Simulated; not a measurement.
**AlP (triplet): wave-function methods side by side at distance Al1–P2 = 2.433 Å, 6-31G**

Aim: climb from Hartree-Fock through coupled cluster and multireference methods for AlP (triplet) at one geometry and basis, and see what each rung misses.

Computed with an electronic-structure code, Gaussian basis. Level: 6-31G, core rule «outside noble gas», up to 10 orbitals frozen.

The runs, in order: UHF; CCSD(T) on ROHF; CCSD(T) on UHF; BCCD(T) on ROHF; CISD; CCSDT(Q) on ROHF; CCSDT(Q) on UHF; CISDTQ; CCSDTQ on ROHF; CCSDTQ on UHF; CASSCF and MRCISD+Q, 4 electrons in 4 orbitals; CASSCF and NEVPT2, 4 electrons in 4 orbitals; CASSCF and MRCISD+Q, 8 electrons in 8 orbitals; CASSCF and NEVPT2, 8 electrons in 8 orbitals; Full CI.

19 further runs of the same task are left out: 1 for a known fault of the program, 11 that didn't finish, 7 set aside as unsound or not needed.

**1. The system**

The geometry derives from a PBE0/def2-TZVP stationary point (not a proven minimum). One bond is set to the value named and the two fragments are kept rigid.

2 atoms, charge 0, spin multiplicity 3.

Atoms are counted from 1 here; the program's logs count them from 0.

Bond lengths: Al1–P2 2.433 Å.

In the tables R marks a restricted open-shell determinant and U an unrestricted one; 'pair' is the active space of 4 electrons in 4 orbitals; 'valence' is the active space of 8 electrons in 8 orbitals; energies count from the table's Hartree-Fock row.

**2. UHF**

The input, in.yaml:

```yaml
crystal:
  periodic: [false, false, false]
  atoms:
    - {symbol: Al, position_ang: [0.000000, 0.000000, 0.000000]}
    - {symbol: P, position_ang: [0.000000, 0.000000, 2.433000]}
basis:
  gaussian: {orbitals: 6-31G}
magnetization: {spin_polarized: true, initial_magnetization: 2}
hamiltonian: {xc: hf}
output: {orbitals: {seedname: orbitals}}
```

The run is started by

```console
dft run in.yaml --threads 1 --pin off --events-out ev --progress --plain --max-ram 2393MiB
```

Output:

```text
Functional definition: HF
  name "HF"
  cite "Fock, Z. Phys. 61, 126 (1930) doi:10.1007/BF01340294"
  parent pbe
  exchange = exact_x
  correlation = 0
278 factors; integrals over basis functions are off by at most 1.1e-4 eV
mean field evaluation 1: about -15850.6785 eV, gradient 8.7e0 eV
mean field evaluation 2: about -15850.6809 eV, gradient 8.7e0 eV
mean field evaluation 4: about -15851.7973 eV, gradient 1.3e0 eV
mean field evaluation 8: about -15851.8736 eV, gradient 9.4e-2 eV
mean field evaluation 16: about -15851.9252 eV, gradient 4.5e-1 eV
mean field evaluation 32: about -15851.8711 eV, gradient 8.6e-3 eV
mean field evaluation 64: about -15851.7587 eV, gradient 2.8e0 eV
mean field evaluation 96: about -15849.9060 eV, gradient 3.1e0 eV
mean field evaluation 128: about -15852.3041 eV, gradient 3.3e-6 eV
mean field evaluation 160: about -15845.9272 eV, gradient 9.3e0 eV
mean field evaluation 192: about -15841.9224 eV, gradient 1.2e1 eV
mean field -15852.31082342 eV, -582.5616776783 hartree, gradient 1.2e-5 eV, S^2 2.116868; 11 other end points of the search recorded, 0 dependent functions left out
reference -15852.31082342 eV, -582.5616776783 hartree; 15, 13 occupied and 11, 13 virtual orbitals, 278 factors
Total energy: -15852.31082342 eV, -582.5616776783 hartree
```

It took 0.66 s on 1 thread of Arm Neoverse V1, shared host.

From the report: ⟨S²⟩ of the determinant 2.117 (pure triplet: 2.00).

**3. CCSD(T) on ROHF**

The input, in.yaml:

```yaml
crystal:
  periodic: [false, false, false]
  atoms:
    - {symbol: Al, position_ang: [0.000000, 0.000000, 0.000000]}
    - {symbol: P, position_ang: [0.000000, 0.000000, 2.433000]}
basis:
  gaussian: {orbitals: 6-31G}
magnetization: {spin_polarized: false, initial_magnetization: 2}
correlation: {method: ccsd_t, electrons: outside_noble_gas}
```

The command is unchanged.

Output (excerpt; [...] marks lines left out):

```text
Functional definition: HF
  name "HF"
  cite "Fock, Z. Phys. 61, 126 (1930) doi:10.1007/BF01340294"
  parent pbe
[...]
278 factors; integrals over basis functions are off by at most 1.1e-4 eV
[...]
mean field -15852.25220578 eV, -582.5595235198 hartree, gradient 7.5e-7 eV, S^2 2.000000; 13 other end points of the search recorded, 0 dependent functions left out
[...]
determinant -15852.25220578 eV, -582.5595235198 hartree, with singles and doubles -15854.17982498 eV, -582.6303622189 hartree
determinant -15851.67908161 eV, -582.5384615952 hartree, with singles and doubles -15854.05456955 eV, -582.6257591670 hartree
determinant -15848.85520944 eV, -582.4346862071 hartree, with singles and doubles -15851.26675558 eV, -582.5233088931 hartree
determinant -15848.83920268 eV, -582.4340979694 hartree, with singles and doubles -15850.64157067 eV, -582.5003337712 hartree
determinant -15847.93609294 eV, -582.4009092986 hartree, with singles and doubles -15851.07496101 eV, -582.5162605728 hartree
determinant -15852.25220578 eV, -582.5595235198 hartree, with singles and doubles -15854.17992325 eV, -582.6303658304 hartree
determinant -15851.67908161 eV, -582.5384615952 hartree, with singles and doubles -15854.05358673 eV, -582.6257230488 hartree
[...]
10 core orbitals not correlated: weight in the atoms' cores, before any rotation towards them, 1.000 or more for the frozen orbitals, at most 0.000 for the correlated occupied ones
reference -15852.25220578 eV, -582.5595235198 hartree; 5, 3 occupied and 11, 13 virtual orbitals, 278 factors
second order -1.32208244 eV of doubles, -0.02662489 eV of singles
cycle   1  -1.92771555 eV  change    1.9e-6 eV  update   2.9e-6
perturbative correction -0.03735180 eV, -0.0013726533 hartree
Total energy: -15854.21727313 eV, -582.6317384131 hartree
```

It took 1.6 s on 1 thread of Arm Neoverse V1, shared host.

From the report: correlation -1.9651 eV; T1 0.024; largest double amplitude 0.06.

**4. CCSD(T) on UHF**

Edit in.yaml of step 3 so:

```diff
@@ -7,3 +7,3 @@
   gaussian: {orbitals: 6-31G}
-magnetization: {spin_polarized: false, initial_magnetization: 2}
+magnetization: {spin_polarized: true, initial_magnetization: 2}
 correlation: {method: ccsd_t, electrons: outside_noble_gas}
```

Launched as before.

Output (excerpt; [...] marks lines left out):

```text
Functional definition: HF
  name "HF"
  cite "Fock, Z. Phys. 61, 126 (1930) doi:10.1007/BF01340294"
  parent pbe
[...]
278 factors; integrals over basis functions are off by at most 1.1e-4 eV
[...]
mean field -15852.31082342 eV, -582.5616776783 hartree, gradient 5.7e-6 eV, S^2 2.116868; 23 other end points of the search recorded, 0 dependent functions left out
determinant -15852.31082342 eV, -582.5616776783 hartree, with singles and doubles -15854.17492545 eV, -582.6301821646 hartree
determinant -15852.30409983 eV, -582.5614305911 hartree, with singles and doubles -15854.18081963 eV, -582.6303987715 hartree
determinant -15851.87437200 eV, -582.5456383847 hartree, with singles and doubles -15854.06244082 eV, -582.6260484305 hartree
determinant -15850.27729945 eV, -582.4869470508 hartree, with singles and doubles -15851.82129348 eV, -582.5436877851 hartree
[...]
determinant -15848.90736249 eV, -582.4366027964 hartree, with singles and doubles -15850.64334173 eV, -582.5003988566 hartree
determinant -15852.31082342 eV, -582.5616776783 hartree, with singles and doubles -15854.18042329 eV, -582.6303842066 hartree
determinant -15852.30409983 eV, -582.5614305911 hartree, with singles and doubles -15854.18102231 eV, -582.6304062202 hartree
determinant -15851.87437200 eV, -582.5456383847 hartree, with singles and doubles -15854.06260772 eV, -582.6260545641 hartree
[...]
10 core orbitals not correlated: weight in the atoms' cores, before any rotation towards them, 1.000 or more for the frozen orbitals, at most 0.000 for the correlated occupied ones
reference -15852.30409983 eV, -582.5614305911 hartree; 5, 3 occupied and 11, 13 virtual orbitals, 278 factors
second order -1.30716374 eV of doubles, -0.00000000 eV of singles
cycle   1  -1.87692371 eV  change   -1.2e-6 eV  update   1.8e-6
perturbative correction -0.03635845 eV, -0.0013361484 hartree
Total energy: -15854.21738199 eV, -582.6317424136 hartree
```

It took 4.3 s on 1 thread of Arm Neoverse V1, shared host.

From the report: ⟨S²⟩ of the determinant 2.016 (pure triplet: 2.00); correlation -1.9133 eV; T1 0.020; largest double amplitude 0.06.

**5. BCCD(T) on ROHF**

The input, in.yaml:

```yaml
crystal:
  periodic: [false, false, false]
  atoms:
    - {symbol: Al, position_ang: [0.000000, 0.000000, 0.000000]}
    - {symbol: P, position_ang: [0.000000, 0.000000, 2.433000]}
basis:
  gaussian: {orbitals: 6-31G}
magnetization: {spin_polarized: false, initial_magnetization: 2}
correlation: {method: bccd_t, electrons: outside_noble_gas}
```

Launched as before.

Output (excerpt; [...] marks lines left out):

```text
Functional definition: HF
  name "HF"
  cite "Fock, Z. Phys. 61, 126 (1930) doi:10.1007/BF01340294"
  parent pbe
[...]
278 factors; integrals over basis functions are off by at most 1.1e-4 eV
[...]
mean field -15852.25220578 eV, -582.5595235198 hartree, gradient 7.5e-7 eV, S^2 2.000000; 13 other end points of the search recorded, 0 dependent functions left out
[...]
determinant -15852.25220578 eV, -582.5595235198 hartree, with singles and doubles -15854.17982498 eV, -582.6303622189 hartree
determinant -15851.67908161 eV, -582.5384615952 hartree, with singles and doubles -15854.05456955 eV, -582.6257591670 hartree
determinant -15848.85520944 eV, -582.4346862071 hartree, with singles and doubles -15851.26675558 eV, -582.5233088931 hartree
determinant -15848.83920268 eV, -582.4340979694 hartree, with singles and doubles -15850.64157067 eV, -582.5003337712 hartree
determinant -15847.93609294 eV, -582.4009092986 hartree, with singles and doubles -15851.07496101 eV, -582.5162605728 hartree
determinant -15852.25220578 eV, -582.5595235198 hartree, with singles and doubles -15854.17992325 eV, -582.6303658304 hartree
determinant -15851.67908161 eV, -582.5384615952 hartree, with singles and doubles -15854.05358673 eV, -582.6257230488 hartree
[...]
10 core orbitals not correlated: weight in the atoms' cores, before any rotation towards them, 1.000 or more for the frozen orbitals, at most 0.000 for the correlated occupied ones
reference -15852.25220578 eV, -582.5595235198 hartree; 5, 3 occupied and 11, 13 virtual orbitals, 278 factors
second order -1.32208244 eV of doubles, -0.02662489 eV of singles
cycle   1  -1.92540326 eV  change    2.3e-3 eV  update   6.7e-3
[...]
cycle   9  -1.92217455 eV  change    2.9e-6 eV  update   5.3e-6
perturbative correction -0.04267205 eV, -0.0015681691 hartree
Total energy: -15854.21705238 eV, -582.6317303007 hartree
```

It took 2.4 s on 1 thread of Arm Neoverse V1, shared host.

From the report: correlation -1.9648 eV; largest double amplitude 0.06.

**6. CISD**

Edit in.yaml of step 5 so:

```diff
@@ -8,2 +8,2 @@
 magnetization: {spin_polarized: false, initial_magnetization: 2}
-correlation: {method: bccd_t, electrons: outside_noble_gas}
+correlation: {active_space: {ras: {orbitals: [3, 2, 11], electrons: 8, max_holes: 2, max_particles: 2}, fixed_orbitals: true}}
```

Same command.

Output (excerpt; [...] marks lines left out):

```text
Functional definition: HF
  name "HF"
  cite "Fock, Z. Phys. 61, 126 (1930) doi:10.1007/BF01340294"
  parent pbe
[...]
278 factors; integrals over basis functions are off by at most 1.1e-4 eV
[...]
mean field -15852.25220578 eV, -582.5595235198 hartree, gradient 7.5e-7 eV, S^2 2.000000; 11 other end points of the search recorded, 0 dependent functions left out
reference -15852.25220578 eV, -582.5595235198 hartree; 15, 13 occupied and 11, 13 virtual orbitals, 278 factors
state -15854.09620078 eV, -582.6272890862 hartree
Total energy: -15854.09620078 eV, -582.6272890862 hartree
```

Run time: 1.2 s. Hardware: 1 thread of Arm Neoverse V1, shared host.

From the report: 2,750 determinants.

**7. CCSDT(Q) on ROHF**

Edit in.yaml of step 6 so:

```diff
@@ -8,2 +8,2 @@
 magnetization: {spin_polarized: false, initial_magnetization: 2}
-correlation: {active_space: {ras: {orbitals: [3, 2, 11], electrons: 8, max_holes: 2, max_particles: 2}, fixed_orbitals: true}}
+correlation: {method: ccsdt_q, electrons: outside_noble_gas}
```

Same command.

Output (excerpt; [...] marks lines left out):

```text
Functional definition: HF
  name "HF"
  cite "Fock, Z. Phys. 61, 126 (1930) doi:10.1007/BF01340294"
  parent pbe
[...]
494 factors; integrals over basis functions are off by at most 1.2e-7 eV
[...]
mean field -15852.25223788 eV, -582.5595246995 hartree, gradient 8.6e-7 eV, S^2 2.000000; 13 other end points of the search recorded, 0 dependent functions left out
[...]
determinant -15852.25223788 eV, -582.5595246995 hartree, with singles and doubles -15854.17985714 eV, -582.6303634008 hartree
determinant -15851.67913432 eV, -582.5384635323 hartree, with singles and doubles -15854.05461816 eV, -582.6257609532 hartree
determinant -15848.85530267 eV, -582.4346896333 hartree, with singles and doubles -15851.26682873 eV, -582.5233115813 hartree
determinant -15848.83928790 eV, -582.4341011013 hartree, with singles and doubles -15850.64164321 eV, -582.5003364372 hartree
determinant -15847.93620745 eV, -582.4009135067 hartree, with singles and doubles -15851.07506646 eV, -582.5162644479 hartree
determinant -15852.25223788 eV, -582.5595246995 hartree, with singles and doubles -15854.17995523 eV, -582.6303670055 hartree
determinant -15851.67913432 eV, -582.5384635323 hartree, with singles and doubles -15854.05363575 eV, -582.6257248504 hartree
[...]
10 core orbitals not correlated: weight in the atoms' cores, before any rotation towards them, 1.000 or more for the frozen orbitals, at most 0.000 for the correlated occupied ones
reference -15852.25223788 eV, -582.5595246995 hartree; 5, 3 occupied and 11, 13 virtual orbitals, 494 factors
second order -1.32210942 eV of doubles, -0.02662371 eV of singles
cycle   1  -1.69727072 eV  change   -3.5e-1 eV  update   8.0e-2
[...]
cycle  17  -1.97776354 eV  change   -2.0e-7 eV  update   7.5e-7
perturbative correction -0.00223956 eV, -0.0000823023 hartree
Total energy: -15854.23224097 eV, -582.6322884711 hartree
```

Wall time 4.8 s (1 thread of Arm Neoverse V1, shared host).

From the report: correlation -1.9800 eV; T1 0.024; largest double amplitude 0.07.

**8. CCSDT(Q) on UHF**

Edit in.yaml of step 7 so:

```diff
@@ -7,3 +7,3 @@
   gaussian: {orbitals: 6-31G}
-magnetization: {spin_polarized: false, initial_magnetization: 2}
+magnetization: {spin_polarized: true, initial_magnetization: 2}
 correlation: {method: ccsdt_q, electrons: outside_noble_gas}
```

The command is unchanged.

Output (excerpt; [...] marks lines left out):

```text
Functional definition: HF
  name "HF"
  cite "Fock, Z. Phys. 61, 126 (1930) doi:10.1007/BF01340294"
  parent pbe
[...]
494 factors; integrals over basis functions are off by at most 1.2e-7 eV
[...]
mean field -15852.31085751 eV, -582.5616789311 hartree, gradient 5.8e-6 eV, S^2 2.116898; 23 other end points of the search recorded, 0 dependent functions left out
determinant -15852.31085751 eV, -582.5616789311 hartree, with singles and doubles -15854.17495584 eV, -582.6301832812 hartree
determinant -15852.30412964 eV, -582.5614316867 hartree, with singles and doubles -15854.18085147 eV, -582.6303999416 hartree
determinant -15851.87441895 eV, -582.5456401099 hartree, with singles and doubles -15854.06249068 eV, -582.6260502629 hartree
determinant -15850.27738342 eV, -582.4869501368 hartree, with singles and doubles -15851.82136576 eV, -582.5436904414 hartree
[...]
determinant -15852.31085751 eV, -582.5616789311 hartree, with singles and doubles -15854.18045541 eV, -582.6303853867 hartree
determinant -15852.30412964 eV, -582.5614316867 hartree, with singles and doubles -15854.18105440 eV, -582.6304073992 hartree
determinant -15851.87441895 eV, -582.5456401099 hartree, with singles and doubles -15854.06265625 eV, -582.6260563475 hartree
10 core orbitals not correlated: weight in the atoms' cores, before any rotation towards them, 1.000 or more for the frozen orbitals, at most 0.000 for the correlated occupied ones
reference -15852.30412964 eV, -582.5614316867 hartree; 5, 3 occupied and 11, 13 virtual orbitals, 494 factors
second order -1.30719055 eV of doubles, -0.00000000 eV of singles
cycle   1  -1.64812168 eV  change   -3.4e-1 eV  update   7.8e-2
[...]
cycle  17  -1.92607727 eV  change   -2.5e-7 eV  update   7.0e-7
perturbative correction -0.00250542 eV, -0.0000920724 hartree
Total energy: -15854.23271233 eV, -582.6323057931 hartree
```

Run time: 8 s. Hardware: 1 thread of Arm Neoverse V1, shared host.

From the report: ⟨S²⟩ of the determinant 2.016 (pure triplet: 2.00); correlation -1.9286 eV; T1 0.020; largest double amplitude 0.07.

**9. CISDTQ**

The input, in.yaml:

```yaml
crystal:
  periodic: [false, false, false]
  atoms:
    - {symbol: Al, position_ang: [0.000000, 0.000000, 0.000000]}
    - {symbol: P, position_ang: [0.000000, 0.000000, 2.433000]}
basis:
  gaussian: {orbitals: 6-31G}
magnetization: {spin_polarized: false, initial_magnetization: 2}
correlation: {active_space: {ras: {orbitals: [3, 2, 11], electrons: 8, max_holes: 4, max_particles: 4}, fixed_orbitals: true}}
```

Same command.

Output (excerpt; [...] marks lines left out):

```text
Functional definition: HF
  name "HF"
  cite "Fock, Z. Phys. 61, 126 (1930) doi:10.1007/BF01340294"
  parent pbe
[...]
278 factors; integrals over basis functions are off by at most 1.1e-4 eV
[...]
mean field -15852.25220578 eV, -582.5595235198 hartree, gradient 7.5e-7 eV, S^2 2.000000; 11 other end points of the search recorded, 0 dependent functions left out
reference -15852.25220578 eV, -582.5595235198 hartree; 15, 13 occupied and 11, 13 virtual orbitals, 278 factors
state -15854.22994853 eV, -582.6322042254 hartree
Total energy: -15854.22994853 eV, -582.6322042254 hartree
```

Wall time 3.3 s (1 thread of Arm Neoverse V1, shared host).

From the report: 142,604 determinants.

**10. CCSDTQ on ROHF**

Edit in.yaml of step 9 so:

```diff
@@ -8,2 +8,2 @@
 magnetization: {spin_polarized: false, initial_magnetization: 2}
-correlation: {active_space: {ras: {orbitals: [3, 2, 11], electrons: 8, max_holes: 4, max_particles: 4}, fixed_orbitals: true}}
+correlation: {method: ccsdtq, electrons: outside_noble_gas}
```

Same command.

Output (excerpt; [...] marks lines left out):

```text
Functional definition: HF
  name "HF"
  cite "Fock, Z. Phys. 61, 126 (1930) doi:10.1007/BF01340294"
  parent pbe
[...]
494 factors; integrals over basis functions are off by at most 1.2e-7 eV
[...]
mean field -15852.25223788 eV, -582.5595246995 hartree, gradient 8.6e-7 eV, S^2 2.000000; 13 other end points of the search recorded, 0 dependent functions left out
[...]
determinant -15852.25223788 eV, -582.5595246995 hartree, with singles and doubles -15854.17985714 eV, -582.6303634008 hartree
determinant -15851.67913432 eV, -582.5384635323 hartree, with singles and doubles -15854.05461816 eV, -582.6257609532 hartree
determinant -15848.85530267 eV, -582.4346896333 hartree, with singles and doubles -15851.26682873 eV, -582.5233115813 hartree
determinant -15848.83928790 eV, -582.4341011013 hartree, with singles and doubles -15850.64164321 eV, -582.5003364372 hartree
determinant -15847.93620745 eV, -582.4009135067 hartree, with singles and doubles -15851.07506646 eV, -582.5162644479 hartree
determinant -15852.25223788 eV, -582.5595246995 hartree, with singles and doubles -15854.17995523 eV, -582.6303670055 hartree
determinant -15851.67913432 eV, -582.5384635323 hartree, with singles and doubles -15854.05363575 eV, -582.6257248504 hartree
[...]
10 core orbitals not correlated: weight in the atoms' cores, before any rotation towards them, 1.000 or more for the frozen orbitals, at most 0.000 for the correlated occupied ones
reference -15852.25223788 eV, -582.5595246995 hartree; 5, 3 occupied and 11, 13 virtual orbitals, 494 factors
second order -1.32210942 eV of doubles, -0.02662371 eV of singles
cycle   1  -1.69727072 eV  change   -3.5e-1 eV  update   8.0e-2
[...]
cycle  20  -1.98067446 eV  change   -5.3e-7 eV  update   5.3e-7
Total energy: -15854.23291234 eV, -582.6323131435 hartree
```

It took 21 s on 1 thread of Arm Neoverse V1, shared host.

From the report: correlation -1.9807 eV; T1 0.024; largest double amplitude 0.07.

**11. CCSDTQ on UHF**

Edit in.yaml of step 10 so:

```diff
@@ -7,3 +7,3 @@
   gaussian: {orbitals: 6-31G}
-magnetization: {spin_polarized: false, initial_magnetization: 2}
+magnetization: {spin_polarized: true, initial_magnetization: 2}
 correlation: {method: ccsdtq, electrons: outside_noble_gas}
```

The command is unchanged.

Output (excerpt; [...] marks lines left out):

```text
Functional definition: HF
  name "HF"
  cite "Fock, Z. Phys. 61, 126 (1930) doi:10.1007/BF01340294"
  parent pbe
[...]
494 factors; integrals over basis functions are off by at most 1.2e-7 eV
[...]
mean field -15852.31085751 eV, -582.5616789311 hartree, gradient 5.8e-6 eV, S^2 2.116898; 23 other end points of the search recorded, 0 dependent functions left out
determinant -15852.31085751 eV, -582.5616789311 hartree, with singles and doubles -15854.17495584 eV, -582.6301832812 hartree
determinant -15852.30412964 eV, -582.5614316867 hartree, with singles and doubles -15854.18085147 eV, -582.6303999416 hartree
determinant -15851.87441895 eV, -582.5456401099 hartree, with singles and doubles -15854.06249068 eV, -582.6260502629 hartree
determinant -15850.27738342 eV, -582.4869501368 hartree, with singles and doubles -15851.82136576 eV, -582.5436904414 hartree
[...]
determinant -15848.90744899 eV, -582.4366059750 hartree, with singles and doubles -15850.64341325 eV, -582.5004014851 hartree
determinant -15852.31085751 eV, -582.5616789311 hartree, with singles and doubles -15854.18045541 eV, -582.6303853867 hartree
determinant -15852.30412964 eV, -582.5614316867 hartree, with singles and doubles -15854.18105440 eV, -582.6304073992 hartree
determinant -15851.87441895 eV, -582.5456401099 hartree, with singles and doubles -15854.06265625 eV, -582.6260563475 hartree
10 core orbitals not correlated: weight in the atoms' cores, before any rotation towards them, 1.000 or more for the frozen orbitals, at most 0.000 for the correlated occupied ones
reference -15852.30412964 eV, -582.5614316867 hartree; 5, 3 occupied and 11, 13 virtual orbitals, 494 factors
second order -1.30719055 eV of doubles, -0.00000000 eV of singles
cycle   1  -1.64812168 eV  change   -3.4e-1 eV  update   7.8e-2
[...]
cycle  20  -1.92889744 eV  change   -6.9e-7 eV  update   5.7e-7
Total energy: -15854.23302708 eV, -582.6323173600 hartree
```

Wall time 24 s (1 thread of Arm Neoverse V1, shared host).

From the report: ⟨S²⟩ of the determinant 2.016 (pure triplet: 2.00); correlation -1.9289 eV; T1 0.020; largest double amplitude 0.07.

(Continued in part 2 of 2.)
